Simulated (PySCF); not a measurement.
Someone meant to run BHANDHLYP/6-31G (PySCF) on C$_{2}$H$_{7}$N, triplet, at the geometry of the source list (a higher spin typed on purpose: for a closed-shell molecule this is an excited state).

Input for PySCF:
```python
from pyscf import gto, scf, dft

mol = gto.M(
    atom='''
C     1.04690000    0.47420000   -0.02310000
C    -0.08440000   -0.53690000   -0.15580000
N    -1.36830000    0.14150000   -0.05070000
H     2.00860000   -0.01540000   -0.15110000
H     0.93950000    1.25090000   -0.77570000
H     1.02360000    0.94200000    0.96030000
H     0.04840000   -1.33170000    0.59900000
H    -0.04560000   -1.00550000   -1.14360000
H    -2.12820000   -0.52960000   -0.10670000
H    -1.44060000    0.61050000    0.84750000
''',
    basis='6-31g',
    spin=2,
    verbose=4,
)

mf = dft.UKS(mol)
mf = mf.define_xc_('0.5*HF + 0.5*B88, LYP', xctype='GGA')
mf.kernel()
```

It wrote (shortened):

```
PySCF version 2.14.0

[INPUT] verbose = 4
[INPUT] num. atoms = 10
[INPUT] num. electrons = 26
[INPUT] charge = 0
[INPUT] spin (= nelec alpha-beta = 2S) = 2
[INPUT] symmetry False subgroup None
[INPUT] Mole.unit = angstrom
[INPUT] Symbol           X                Y                Z      unit          X                Y                Z       unit  Magmom
[INPUT]  1 C      1.046900000000   0.474200000000  -0.023100000000 AA    1.978354279807   0.896108128269  -0.043652673477 Bohr   0.0
[INPUT]  2 C     -0.084400000000  -0.536900000000  -0.155800000000 AA   -0.159492884913  -1.014593956279  -0.294419330207 Bohr   0.0
[INPUT]  3 N     -1.368300000000   0.141500000000  -0.050700000000 AA   -2.585712256242   0.267396246626  -0.095809114515 Bohr   0.0
[INPUT]  4 H      2.008600000000  -0.015400000000  -0.151100000000 AA    3.795703893801  -0.029101782318  -0.285537617422 Bohr   0.0
[INPUT]  5 H      0.939500000000   1.250900000000  -0.775700000000 AA    1.775397694029   2.363858409218  -1.465860554825 Bohr   0.0
[INPUT]  6 H      1.023600000000   0.942000000000   0.960300000000 AA    1.934323661105   1.780122009340   1.814703997420 Bohr   0.0
[INPUT]  7 H      0.048400000000  -1.331700000000   0.599000000000 AA    0.091462744429  -2.516548280083   1.131945948614 Bohr   0.0
[INPUT]  8 H     -0.045600000000  -1.005500000000  -1.143600000000 AA   -0.086171511280  -1.900119618250  -2.161090796053 Bohr   0.0
[INPUT]  9 H     -2.128200000000  -0.529600000000  -0.106700000000 AA   -4.021715138299  -1.000798955570  -0.201633777491 Bohr   0.0
[INPUT] 10 H     -1.440600000000   0.610500000000   0.847500000000 AA   -2.722339455048   1.153677799047   1.601542890569 Bohr   0.0

nuclear repulsion = 83.2328339154683
number of shells = 29
number of NR pGTOs = 94
number of NR cGTOs = 41
basis = 6-31g
ecp = {}

******** <class 'pyscf.dft.uks.UKS'> ********
method = UKS
initial guess = minao
damping factor = 0
level_shift factor = 0
DIIS = <class 'pyscf.scf.diis.CDIIS'>
diis_start_cycle = 1
diis_space = 8
diis_damp = 0
SCF conv_tol = 1e-09
SCF conv_tol_grad = None
SCF max_cycles = 50
direct_scf = True
direct_scf_tol = 1e-13
number electrons alpha = 14  beta = 12
XC library pyscf.dft.libxc version 7.1.2
    S. Lehtola, C. Steigemann, M. J. T. Oliveira, and M. A. L. Marques,  SoftwareX 7, 1–5 (2018)
XC functionals = LDA,VWN
    P. A. M. Dirac,  Math. Proc. Cambridge Philos. Soc. 26, 376 (1930)
    F. Bloch,  Z. Phys. 57, 545 (1929)
    S. H. Vosko, L. Wilk, and M. Nusair,  Can. J. Phys. 58, 1200 (1980)
radial grids:
    Treutler-Ahlrichs [JCP 102, 346 (1995); DOI:10.1063/1.469408] (M4) radial grids

becke partition: Becke, JCP 88, 2547 (1988); DOI:10.1063/1.454033
pruning grids: <function nwchem_prune>
grids dens level: 3
symmetrized grids: False
atomic radii adjust function: <function treutler_atomic_radii_adjust>
small_rho_cutoff = 0
Set gradient conv threshold to 3.16228e-05
tot grids = 110800
init E= -125.425890739844

cycle= 1 E= -125.080024787162  delta_E= 0.346  |g|= 0.497  |ddm|= 7.72

cycle= 2 E= -124.142724683731  delta_E= 0.937  |g|= 1.39  |ddm|= 7.04

cycle= 3 E= -125.193351528244  delta_E= -1.05  |g|= 0.164  |ddm|=    5

cycle= 4 E= -125.199781078309  delta_E= -0.00643  |g|= 0.125  |ddm|= 2.31

cycle= 5 E= -125.20952091425  delta_E= -0.00974  |g|= 0.0314  |ddm|= 1.57

cycle= 6 E= -125.210285938967  delta_E= -0.000765  |g|= 0.0172  |ddm|= 0.646

cycle= 7 E= -125.210476850879  delta_E= -0.000191  |g|= 0.00357  |ddm|= 0.14

cycle= 8 E= -125.210492605888  delta_E= -1.58e-05  |g|= 0.00101  |ddm|= 0.0946

cycle= 9 E= -125.210493781096  delta_E= -1.18e-06  |g|= 0.000271  |ddm|= 0.0226

cycle= 10 E= -125.210493875264  delta_E= -9.42e-08  |g|= 6.13e-05  |ddm|= 0.00584

cycle= 11 E= -125.210493878813  delta_E= -3.55e-09  |g|= 1.04e-05  |ddm|= 0.00123

cycle= 12 E= -125.210493878917  delta_E= -1.04e-10  |g|= 5.74e-06  |ddm|= 0.000372

Extra cycle  E= -125.21049387876  delta_E= 1.57e-10  |g|= 1.38e-05  |ddm|= 0.000372
converged SCF energy = -125.21049387876  <S^2> = 2.0002685  2S+1 = 3.000179
```

### Question
Diagnose this run.

### Answer
The hybrid was given through define_xc_ with an HF term. The run ends without an error, but the exact-exchange term is dropped: -125.21049 Eh against -134.77807 Eh for the correct input. Mend: mf.xc = 'bhandhlyp'.
```diff
 mf = dft.UKS(mol)
-mf = mf.define_xc_('0.5*HF + 0.5*B88, LYP', xctype='GGA')
+mf.xc = 'bhandhlyp'
 mf.kernel()
```
